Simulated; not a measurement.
A calculation on rock-salt SrO returned lattice constant a 5.161 Å, formation enthalpy -2.812 eV/atom.

For reference: lattice constant a 5.16 Å (measured, 300 K, not corrected to a static lattice; as tabulated in Santana et al. (2016), arXiv:1608.06321); formation enthalpy -3.068 eV/atom (measured, 298 K, no zero-point or thermal correction; as tabulated in Friedrich et al. (2018), arXiv:1811.08952).

Q: Which level of theory produced these numbers?
A. rVV10
B. PBE
C. LDA
D. PBE-D4

A: D, PBE-D4. The runs at this level warned that an interatomic distance lies near a switch of the dispersion term, which can move the relaxed cell.

The others give: PBE 5.195 Å, -2.719 eV/atom; rVV10 5.191 Å, -2.980 eV/atom; LDA 5.064 Å, -3.080 eV/atom.

Unless a cell is named, each level is at its own relaxed cell (LDA 16.23, PBE 17.52, PBE-D4 17.19, rVV10 17.49 Å³/atom).

The program's density-functional and Hartree–Fock values are scalar-relativistic unless marked +SOC, with PAW data made under PBE.
